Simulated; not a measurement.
We consider SbSI (Pnma, No. 62), described by PBEsol (PAW).

Settings: plane-wave cutoff 520 eV, 4×8×4 k mesh (along the axes of the cell as run), Fermi–Dirac smearing 0.01 eV, scalar-relativistic PAW data made under PBE.

Computed at the level's own relaxed cell.

Task: Estimate the band gap and direct gap at Γ that the calculation returns.

Result: 
- band gap = 1.52 eV (on the SCF k mesh)
- direct gap at Γ = 2.08 eV

Measured, for comparison: band gap 1.88 eV (temperature not stated, no zero-point or thermal correction, indirect; as tabulated in Butler et al. (2014), arXiv:1412.6929).

Note: the cell comes from a level without a dispersion term, which matters for the spacing of layers, chains or molecules.

Spin–orbit coupling is not included.

Static lattice: no zero-point or thermal effects.

Computing time: about 20 core-minutes (a rough figure).
